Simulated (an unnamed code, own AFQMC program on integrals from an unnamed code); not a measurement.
**AlSF (singlet): quantum Monte Carlo beside coupled cluster at distance Al2–S3 = 2.448 Å, cc-pVDZ**

Aim: compute AlSF (singlet) with auxiliary-field quantum Monte Carlo on the same integrals as coupled cluster, and set the energies side by side.

Method: cc-pVDZ, frozen cores; program: unnamed code, Gaussian basis, and an in-house AFQMC program on its integrals; all values are calculated.

To be run: PBE (unrestricted); r2SCAN (unrestricted); PBE0 (unrestricted); B3LYP (unrestricted); wB97M-V (unrestricted); B2PLYP (unrestricted); CCSD(T) on RHF; CCSDT(Q) on RHF; Phaseless AFQMC, CISD trial on RHF; Phaseless AFQMC, single-determinant trial on RHF; Free-projection AFQMC, CISD trial on RHF; UHF; CCSD(T) on UHF; CCSDT(Q) on UHF; Phaseless AFQMC, single-determinant trial on UHF.

3 further runs of the same task are left out: 3 that didn't finish.

## (1) The system

The geometry derives from a PBE0/def2-TZVP stationary point (not a proven minimum). One bond is set to the value named and the two fragments are kept rigid.

3 atoms, charge 0, spin multiplicity 1.

Atoms are counted from 1 here; the program's logs count them from 0.

Bond lengths: F1–Al2 1.631 Å, Al2–S3 2.448 Å. Angles: F1–Al2–S3 180.0°.

## (2) PBE (unrestricted)

in.yaml

```yaml
crystal:
  periodic: [false, false, false]
  atoms:
    - {symbol: F, position_ang: [0.000000, 0.000000, -1.903200]}
    - {symbol: Al, position_ang: [0.000000, 0.000000, -0.272400]}
    - {symbol: S, position_ang: [0.000000, 0.000000, 2.175600]}
basis:
  gaussian: {orbitals: cc-pVDZ}
magnetization: {spin_polarized: true, initial_magnetization: 0}
hamiltonian: {xc: {name: PBE}}
output: {orbitals: {seedname: orbitals}}
```

On the command line:

```bash
$ dft run in.yaml --threads 1 --pin off --events-out ev --progress --plain --max-ram 1382MiB
```

What it wrote:

```text
Functional definition: PBE
  name "PBE"
  cite "Perdew, Burke & Ernzerhof, Phys. Rev. Lett. 77, 3865 (1996) doi:10.1103/PhysRevLett.77.3865"
  parent pbe
  parameter kappa = 0.804
  parameter beta = 0.06672455060314922
  exchange = pbe_x(kappa = kappa, mu = beta*pi^2/3)
  correlation = pbe_c(beta = beta)
503 factors; integrals over basis functions are off by at most 7.9e-4 eV
mean field evaluation 1: about -20133.4253 eV, gradient 3.2e1 eV
mean field evaluation 2: about -20049.7692 eV, gradient 8.6e1 eV
mean field evaluation 4: about -20139.2742 eV, gradient 2.9e0 eV
mean field evaluation 8: about -20139.3878 eV, gradient 4.0e-1 eV
mean field evaluation 16: about -20139.3892 eV, gradient 4.9e-6 eV
mean field evaluation 32: about -20134.9793 eV, gradient 9.6e-3 eV
mean field -20139.38916957 eV, -740.1089010133 hartree, gradient 4.3e-6 eV, S^2 0.000000; 7 other end points of the search recorded, 0 dependent functions left out
reference -20139.38920166 eV, -740.1089021925 hartree; 19, 19 occupied and 31, 31 virtual orbitals, 503 factors
Total energy: -20139.38920166 eV, -740.1089021925 hartree
```

Run time: 8 s. Hardware: 1 thread of Arm Neoverse N1, shared host.

From the report: ⟨S²⟩ of the determinant 0.000 (pure singlet: 0.00).

## (3) r2SCAN (unrestricted)

in.yaml, as its differences from that of step 2:

```diff
@@ -9,3 +9,2 @@
 magnetization: {spin_polarized: true, initial_magnetization: 0}
-hamiltonian: {xc: {name: PBE}}
-output: {orbitals: {seedname: orbitals}}
+hamiltonian: {xc: {name: r2SCAN}}
```

The command is unchanged.

What it wrote (excerpt; [...] marks lines left out):

```text
Functional definition: r2SCAN
  name "r2SCAN"
  cite "Furness, Kaplan, Ning, Perdew & Sun, J. Phys. Chem. Lett. 11, 8208 (2020) doi:10.1021/acs.jpclett.0c02405"
  cite "Furness, Kaplan, Ning, Perdew & Sun, J. Phys. Chem. Lett. 11, 9248 (2020) doi:10.1021/acs.jpclett.0c03077"
  parent r2scan
[...]
503 factors; integrals over basis functions are off by at most 7.9e-4 eV
[...]
mean field -20147.62035566 eV, -740.4113915229 hartree, gradient 2.3e-6 eV, S^2 0.000000; 5 other end points of the search recorded, 0 dependent functions left out
reference -20147.62036868 eV, -740.4113920015 hartree; 19, 19 occupied and 31, 31 virtual orbitals, 503 factors
Total energy: -20147.62036868 eV, -740.4113920015 hartree
```

It took 13 s on 1 thread of Arm Neoverse N1, shared host.

From the report: ⟨S²⟩ of the determinant 0.000 (pure singlet: 0.00).

## (4) PBE0 (unrestricted)

in.yaml, as its differences from that of step 3:

```diff
@@ -9,2 +9,3 @@
 magnetization: {spin_polarized: true, initial_magnetization: 0}
-hamiltonian: {xc: {name: r2SCAN}}
+hamiltonian: {xc: {name: PBE0}}
+output: {orbitals: {seedname: orbitals}}
```

The command is unchanged.

What it wrote:

```text
Functional definition: PBE0
  name "PBE0"
  cite "Adamo & Barone, J. Chem. Phys. 110, 6158 (1999) doi:10.1063/1.478522"
  cite "Perdew, Burke & Ernzerhof, Phys. Rev. Lett. 77, 3865 (1996) doi:10.1103/PhysRevLett.77.3865"
  parent pbe
  parameter a = 0.25
  parameter kappa = 0.804
  parameter beta = 0.06672455060314922
  exchange = (1 - a)*pbe_x(kappa = kappa, mu = beta*pi^2/3) + a*exact_x
  correlation = pbe_c(beta = beta)
503 factors; integrals over basis functions are off by at most 7.9e-4 eV
mean field evaluation 1: about -20135.9808 eV, gradient 2.9e1 eV
mean field evaluation 2: about -20098.8080 eV, gradient 7.3e1 eV
mean field evaluation 4: about -20140.5053 eV, gradient 4.3e0 eV
mean field evaluation 8: about -20140.6609 eV, gradient 1.0e-1 eV
mean field evaluation 16: about -20140.6610 eV, gradient 7.7e-5 eV
mean field -20140.66095403 eV, -740.1556382301 hartree, gradient 9.5e-6 eV, S^2 0.000000; 1 other end points of the search recorded, 0 dependent functions left out
reference -20140.66097881 eV, -740.1556391408 hartree; 19, 19 occupied and 31, 31 virtual orbitals, 503 factors
Total energy: -20140.66097881 eV, -740.1556391408 hartree
```

Run time: 5 s. Hardware: 1 thread of Arm Neoverse N1, shared host.

From the report: ⟨S²⟩ of the determinant 0.000 (pure singlet: 0.00).

## (5) B3LYP (unrestricted)

in.yaml, as its differences from that of step 4:

```diff
@@ -9,3 +9,2 @@
 magnetization: {spin_polarized: true, initial_magnetization: 0}
-hamiltonian: {xc: {name: PBE0}}
-output: {orbitals: {seedname: orbitals}}
+hamiltonian: {xc: {name: B3LYP}}
```

The command is unchanged.

What it wrote (excerpt; [...] marks lines left out):

```text
Functional definition: B3LYP
  name "B3LYP"
  cite "Stephens, Devlin, Chabalowski & Frisch, J. Phys. Chem. 98, 11623 (1994) doi:10.1021/j100096a001"
  cite "Becke, Phys. Rev. A 38, 3098 (1988) doi:10.1103/PhysRevA.38.3098"
  cite "Lee, Yang & Parr, Phys. Rev. B 37, 785 (1988) doi:10.1103/PhysRevB.37.785"
  cite "Vosko, Wilk & Nusair, Can. J. Phys. 58, 1200 (1980) doi:10.1139/p80-159"
[...]
503 factors; integrals over basis functions are off by at most 7.9e-4 eV
[...]
mean field -20151.20015326 eV, -740.5429466584 hartree, gradient 6.9e-6 eV, S^2 0.000000; 1 other end points of the search recorded, 0 dependent functions left out
reference -20151.20035321 eV, -740.5429540062 hartree; 19, 19 occupied and 31, 31 virtual orbitals, 503 factors
Total energy: -20151.20035321 eV, -740.5429540062 hartree
```

It took 5.5 s on 1 thread of Arm Neoverse N1, shared host.

From the report: ⟨S²⟩ of the determinant 0.000 (pure singlet: 0.00).

## (6) wB97M-V (unrestricted)

in.yaml, as its differences from that of step 5:

```diff
@@ -9,2 +9,3 @@
 magnetization: {spin_polarized: true, initial_magnetization: 0}
-hamiltonian: {xc: {name: B3LYP}}
+hamiltonian: {xc: {name: wB97M-V}}
+output: {orbitals: {seedname: orbitals}}
```

Same command.

What it wrote (excerpt; [...] marks lines left out):

```text
Functional definition: wB97M-V
  name "wB97M-V"
  cite "Mardirossian & Head-Gordon, J. Chem. Phys. 144, 214110 (2016) doi:10.1063/1.4952647"
  cite "Becke, J. Chem. Phys. 107, 8554 (1997) doi:10.1063/1.475007"
  cite "Vydrov & Van Voorhis, J. Chem. Phys. 133, 244103 (2010) doi:10.1063/1.3521275"
  # Of w^i u^j: cxij and so on, Table III.
[...]
  gx(w, u) = 1 - cx + cx01*u + cx10*w
  gss(w, u) = css00 + css04*u^4 + css10*w + css20*w^2 + css43*w^4*u^3
  gos(w, u) = cos00 + cos10*w + (cos20 + cos21*u)*w^2 + (cos60 + cos61*u)*w^6
[...]
      + integral(e_c_pw_mod_opposite_spin*gos(b97_w_opposite, b97_u_opposite)) + vv10(b, c)
503 factors; integrals over basis functions are off by at most 7.9e-4 eV
138 factors; integrals over basis functions are off by at most 2.0e-5 eV
[...]
mean field -20148.68132330 eV, -740.4503813646 hartree, gradient 1.1e-5 eV, S^2 0.000000; 1 other end points of the search recorded, 0 dependent functions left out
reference -20148.68136357 eV, -740.4503828444 hartree; 19, 19 occupied and 31, 31 virtual orbitals, 503 factors
Total energy: -20148.68136357 eV, -740.4503828444 hartree
```

It took 21 s on 1 thread of Arm Neoverse N1, shared host.

From the report: ⟨S²⟩ of the determinant 0.000 (pure singlet: 0.00).

## (7) B2PLYP (unrestricted)

in.yaml, as its differences from that of step 6:

```diff
@@ -9,3 +9,3 @@
 magnetization: {spin_polarized: true, initial_magnetization: 0}
-hamiltonian: {xc: {name: wB97M-V}}
-output: {orbitals: {seedname: orbitals}}
+hamiltonian: {xc: {name: B2PLYP}}
+correlation: {electrons: outside_noble_gas}
```

The command is unchanged.

What it wrote (excerpt; [...] marks lines left out):

```text
Functional definition: B2PLYP
  name "B2PLYP"
  cite "Grimme, J. Chem. Phys. 124, 034108 (2006) doi:10.1063/1.2148954"
  cite "Becke, Phys. Rev. A 38, 3098 (1988) doi:10.1103/PhysRevA.38.3098"
  cite "Lee, Yang & Parr, Phys. Rev. B 37, 785 (1988) doi:10.1103/PhysRevB.37.785"
[...]
503 factors; integrals over basis functions are off by at most 7.9e-4 eV
[...]
mean field -20137.98689106 eV, -740.0573682288 hartree, gradient 2.3e-6 eV, S^2 0.000000; 6 other end points of the search recorded, 0 dependent functions left out
11 core orbitals not correlated: weight in the atoms' cores, before any rotation towards them, 1.000 or more for the frozen orbitals, at most 0.000 for the correlated occupied ones
reference -20137.98701966 eV, -740.0573729545 hartree; 8, 8 occupied and 31, 31 virtual orbitals, 503 factors
second order -12.66904860 eV of doubles, -0.00000000 eV of singles
Total energy: -20141.40766278 eV, -740.1830792706 hartree
```

It took 11 s on 1 thread of Arm Neoverse N1, shared host.

From the report: ⟨S²⟩ of the determinant 0.000 (pure singlet: 0.00).

## (8) CCSD(T) on RHF

in.yaml, as its differences from that of step 7:

```diff
@@ -8,4 +8,3 @@
   gaussian: {orbitals: cc-pVDZ}
-magnetization: {spin_polarized: true, initial_magnetization: 0}
-hamiltonian: {xc: {name: B2PLYP}}
-correlation: {electrons: outside_noble_gas}
+magnetization: {spin_polarized: false}
+correlation: {method: ccsd_t, electrons: outside_noble_gas, hamiltonian_folder: ham}
```

Launched as before.

What it wrote (excerpt; [...] marks lines left out):

```text
Functional definition: HF
  name "HF"
  cite "Fock, Z. Phys. 61, 126 (1930) doi:10.1007/BF01340294"
  parent pbe
[...]
503 factors; integrals over basis functions are off by at most 7.9e-4 eV
[...]
mean field -20107.30926547 eV, -738.9299862821 hartree, gradient 4.4e-6 eV, S^2 0.000000; 0 other end points of the search recorded, 0 dependent functions left out; unrestricted orbitals would lower it
11 core orbitals not correlated: weight in the atoms' cores, before any rotation towards them, 1.000 or more for the frozen orbitals, at most 0.000 for the correlated occupied ones
reference -20107.30926547 eV, -738.9299862821 hartree; 8, 8 occupied and 31, 31 virtual orbitals, 503 factors
second order -10.05008459 eV of doubles, -0.00000000 eV of singles
cycle   1  -10.14435168 eV  change   -9.4e-2 eV  update   1.2e-1
[...]
cycle  11  -10.56686583 eV  change    5.1e-6 eV  update   1.0e-5
perturbative correction -0.33710292 eV, -0.0123883037 hartree
Total energy: -20118.21323421 eV, -739.3306997425 hartree
```

It took 1.4 s on 1 thread of Arm Neoverse N1, shared host.

From the report: correlation -10.9040 eV; T1 0.031; largest double amplitude 0.10.

This run also writes the integrals to the folder ham.

## (9) CCSDT(Q) on RHF

in.yaml, as its differences from that of step 8:

```diff
@@ -9,2 +9,2 @@
 magnetization: {spin_polarized: false}
-correlation: {method: ccsd_t, electrons: outside_noble_gas, hamiltonian_folder: ham}
+correlation: {method: ccsdt_q, electrons: outside_noble_gas}
```

The command is unchanged.

What it wrote (excerpt; [...] marks lines left out):

```text
Functional definition: HF
  name "HF"
  cite "Fock, Z. Phys. 61, 126 (1930) doi:10.1007/BF01340294"
  parent pbe
[...]
898 factors; integrals over basis functions are off by at most 1.4e-7 eV
[...]
mean field -20107.30943065 eV, -738.9299923526 hartree, gradient 4.4e-6 eV, S^2 0.000000; 0 other end points of the search recorded, 0 dependent functions left out; unrestricted orbitals would lower it
11 core orbitals not correlated: weight in the atoms' cores, before any rotation towards them, 1.000 or more for the frozen orbitals, at most 0.000 for the correlated occupied ones
reference -20107.30943065 eV, -738.9299923526 hartree; 8, 8 occupied and 31, 31 virtual orbitals, 898 factors
second order -10.05012220 eV of doubles, -0.00000000 eV of singles
cycle   1  -10.14437254 eV  change   -9.4e-2 eV  update   1.3e-1
[...]
cycle  18  -10.94275358 eV  change   -3.4e-7 eV  update   1.1e-6
perturbative correction -0.04739739 eV, -0.0017418221 hartree
Total energy: -20118.29958162 eV, -739.3338729515 hartree
```

It took 24 s on 1 thread of Arm Neoverse N1, shared host; peak memory 0.3 GiB.

From the report: correlation -10.9902 eV; T1 0.033; largest double amplitude 0.12.

## (10) Phaseless AFQMC, CISD trial on RHF

It reads the integrals that the CCSD(T) run on this determinant wrote.

On the command line:

```bash
$ afqmc ham --method phaseless --trial cisd --walkers 60 --populations 1 --least-time 40 --time-step 0.005 --steps-per-block 50 --equilibration-blocks 28 --max-blocks 300 --target-error 0.00048 --factor-cut 1e-05 --seed 4278 --release-times 0.24,0.51,0.99,1.62,2.4 --release-step 0.03 --release-every 4 --taylor-order 6
```

What it wrote:

```text
orbitals 39  electrons 8 8  factors 278 of 503
reference energy -738.92998628 Eh
CCSD correlation -0.38832509 Eh in 13 cycles, weight of the determinant in the CISD state 0.8269
energy of the start -739.318312 Eh
 block  time / (1/Eh)  mean weight  energy / Eh
     1     0.250  1.0004  -739.312140
     2     0.500  1.0001  -739.318969
     3     0.750  1.0004  -739.315364
     4     1.000  0.9966  -739.320992
     5     1.250  1.0015  -739.332456
     6     1.500  0.9957  -739.318650
     7     1.750  1.0004  -739.366887
     8     2.000  0.9987  -739.330923
     9     2.250  0.9972  -739.328932
    10     2.500  1.0045  -739.329934
    17     4.250  0.9979  -739.324602
    25     6.250  0.9973  -739.330518
    33     8.250  1.0012  -739.334390
    41    10.250  0.9993  -739.321791
    49    12.250  0.9993  -739.341603
    57    14.250  1.0015  -739.330164
    65    16.250  1.0036  -739.315929
    73    18.250  0.9991  -739.333925
    81    20.250  0.9987  -739.327202
    89    22.250  1.0044  -739.345989
    97    24.250  1.0034  -739.331456
   105    26.250  1.0001  -739.307450
   113    28.250  0.9987  -739.328499
   121    30.250  0.9960  -739.333058
   129    32.250  1.0008  -739.317558
   137    34.250  1.0026  -739.330428
   145    36.250  0.9962  -739.315953
   153    38.250  0.9983  -739.334409
   161    40.250  1.0044  -739.332431
   169    42.250  0.9999  -739.329033
   177    44.250  1.0013  -739.333172
   185    46.250  0.9971  -739.335581
   193    48.250  1.0020  -739.325415
   201    50.250  0.9992  -739.333871
   209    52.250  1.0003  -739.329653
   217    54.250  1.0007  -739.336180
   225    56.250  0.9978  -739.328186
   233    58.250  0.9986  -739.326482
   241    60.250  1.0010  -739.343000
   249    62.250  1.0017  -739.328889
   257    64.250  0.9994  -739.334657
   265    66.250  1.0059  -739.343378
   273    68.250  0.9976  -739.324063
   281    70.250  1.0024  -739.317066
   289    72.250  0.9995  -739.473839
   297    74.250  1.0008  -739.326963
   305    76.250  0.9972  -739.331725
   313    78.250  0.9987  -739.325207
   321    80.250  0.9997  -739.353186
blocks merged  error / Eh  count
     1  0.001065  300
     2  0.001417  150
     4  0.001641  75
     8  0.001645  37
    16  0.002277  18
    32  0.002538  9
released: time / (1/Eh)  energy / Eh  error  mean overlap
  0.24  -739.334412  0.001618  0.9871
  0.51  -739.333918  0.001659  0.9887
  0.99  -739.334152  0.001404  0.9846
  1.62  -739.333721  0.001641  0.9928
  2.40  -739.332880  0.002539  1.0302
energy -739.333633 +/- 0.002277 Eh
```

Energy -20118.2931 ± 0.0620 eV. The run doesn't count as converged. Caveats: constraint bias not in the error; error not settled; error above the target.

## (11) Phaseless AFQMC, single-determinant trial on RHF

It reads the integrals that the CCSD(T) run on this determinant wrote.

On the command line:

```bash
$ afqmc ham --method phaseless --trial hf --walkers 120 --populations 1 --least-time 40 --time-step 0.005 --steps-per-block 20 --equilibration-blocks 112 --max-blocks 600 --target-error 0.00144 --factor-cut 1e-05 --seed 7609 --taylor-order 6
```

What it wrote:

```text
orbitals 39  electrons 8 8  factors 278 of 503
reference energy -738.92998628 Eh
CCSD correlation -0.38832509 Eh in 13 cycles, weight of the determinant in the CISD state 0.8269
energy of the start -738.929987 Eh
 block  time / (1/Eh)  mean weight  energy / Eh
     1     0.100  1.0021  -739.050830
     2     0.200  1.0048  -739.116423
     3     0.300  1.0016  -739.172472
     4     0.400  1.0025  -739.200459
     5     0.500  0.9996  -739.212574
     6     0.600  1.0062  -739.235224
     7     0.700  1.0024  -739.249344
     8     0.800  1.0023  -739.279320
     9     0.900  1.0034  -739.265054
    10     1.000  0.9981  -739.261141
    18     1.800  1.0007  -739.371574
    35     3.500  0.9997  -739.347593
    52     5.200  0.9981  -739.326235
    69     6.900  1.0016  -739.339756
    86     8.600  1.0017  -739.347625
   103    10.300  1.0027  -739.331835
   120    12.000  0.9988  -739.305535
   137    13.700  1.0006  -739.354220
   154    15.400  1.0025  -739.310534
   171    17.100  1.0018  -739.308917
   188    18.800  0.9985  -739.358585
   205    20.500  1.0003  -739.330845
   222    22.200  0.9987  -739.311737
   239    23.900  0.9958  -739.296307
   256    25.600  0.9999  -739.337333
   273    27.300  1.0008  -739.336549
   290    29.000  1.0016  -739.336733
   307    30.700  1.0002  -739.400352
   324    32.400  0.9954  -739.302700
   341    34.100  1.0005  -739.312378
   358    35.800  1.0004  -739.418505
   375    37.500  0.9982  -739.349863
   392    39.200  1.0006  -739.349285
   409    40.900  1.0028  -739.342068
   426    42.600  0.9985  -739.330432
   443    44.300  0.9975  -739.293582
   460    46.000  0.9977  -739.325506
   477    47.700  1.0024  -739.358431
   494    49.400  1.0002  -739.402667
   511    51.100  1.0018  -739.329494
   528    52.800  1.0002  -739.361047
   545    54.500  1.0019  -739.335008
   562    56.200  1.0012  -739.335401
   579    57.900  0.9995  -739.279607
   596    59.600  1.0015  -739.344974
   613    61.300  1.0040  -739.320919
   630    63.000  1.0020  -739.342621
   647    64.700  0.9987  -739.361665
   664    66.400  1.0020  -739.368343
   681    68.100  0.9996  -739.319423
   698    69.800  0.9993  -739.335187
blocks merged  error / Eh  count
     1  0.001301  600
     2  0.001658  300
     4  0.002045  150
     8  0.002345  75
    16  0.002833  37
    32  0.002418  18
    64  0.003122  9
energy -739.341977 +/- 0.002833 Eh
```

Energy -20118.5201 ± 0.0771 eV. Caveats: constraint bias not in the error; error above the target.

## (12) Free-projection AFQMC, CISD trial on RHF

It reads the integrals that the CCSD(T) run on this determinant wrote.

On the command line:

```bash
$ afqmc ham --method free --trial cisd --walkers 60 --time-step 0.03 --max-blocks 80 --target-error 0.00048 --factor-cut 1e-05 --seed 481 --times 0,0.21,0.42,0.81,1.2,1.8,2.4,3 --taylor-order 8
```

What it wrote:

```text
orbitals 39  electrons 8 8  factors 278 of 503
reference energy -738.92998628 Eh
CCSD correlation -0.38832509 Eh in 13 cycles, weight of the determinant in the CISD state 0.8269
repeat  energy at the last time / Eh  error
    10  -739.329206  0.004434
    20  -739.333004  0.003272
    30  -739.332812  0.002715
    40  -739.331803  0.002204
    50  -739.334789  0.002478
    60  -739.335275  0.002143
    70  -739.333540  0.002198
    80  -739.333618  0.001996
time / (1/Eh)  energy / Eh  error  mean overlap
  0.00  -739.320209  0.001143  1.2111
  0.21  -739.324598  0.000773  1.2174
  0.42  -739.326541  0.000811  1.2193
  0.81  -739.329333  0.000837  1.2289
  1.20  -739.332036  0.000914  1.2328
  1.80  -739.332102  0.001116  1.2482
  2.40  -739.331996  0.001427  1.2696
  3.00  -739.333618  0.001996  1.2736
energy -739.333618 +/- 0.001996 Eh
```

Energy -20118.2926 ± 0.0543 eV. The run doesn't count as converged. Caveats: remainder of the start not in the error; error above the target.

## (13) UHF

in.yaml, as its differences from that of step 9:

```diff
@@ -8,3 +8,4 @@
   gaussian: {orbitals: cc-pVDZ}
-magnetization: {spin_polarized: false}
-correlation: {method: ccsdt_q, electrons: outside_noble_gas}
+magnetization: {spin_polarized: true, initial_magnetization: 0}
+hamiltonian: {xc: hf}
+output: {orbitals: {seedname: orbitals}}
```

On the command line:

```bash
$ dft run in.yaml --threads 1 --pin off --events-out ev --progress --plain --max-ram 1382MiB
```

What it wrote (excerpt; [...] marks lines left out):

```text
Functional definition: HF
  name "HF"
  cite "Fock, Z. Phys. 61, 126 (1930) doi:10.1007/BF01340294"
  parent pbe
[...]
503 factors; integrals over basis functions are off by at most 7.9e-4 eV
[...]
mean field -20107.32628936 eV, -738.9306118987 hartree, gradient 7.7e-6 eV, S^2 0.235983; 6 other end points of the search recorded, 0 dependent functions left out
reference -20107.32628936 eV, -738.9306118987 hartree; 19, 19 occupied and 31, 31 virtual orbitals, 503 factors
Total energy: -20107.32628936 eV, -738.9306118987 hartree
```

It took 3.6 s on 1 thread of Arm Neoverse N1, shared host.

From the report: ⟨S²⟩ of the determinant 0.236 (pure singlet: 0.00).

(Part 1 of 2 ends here.)
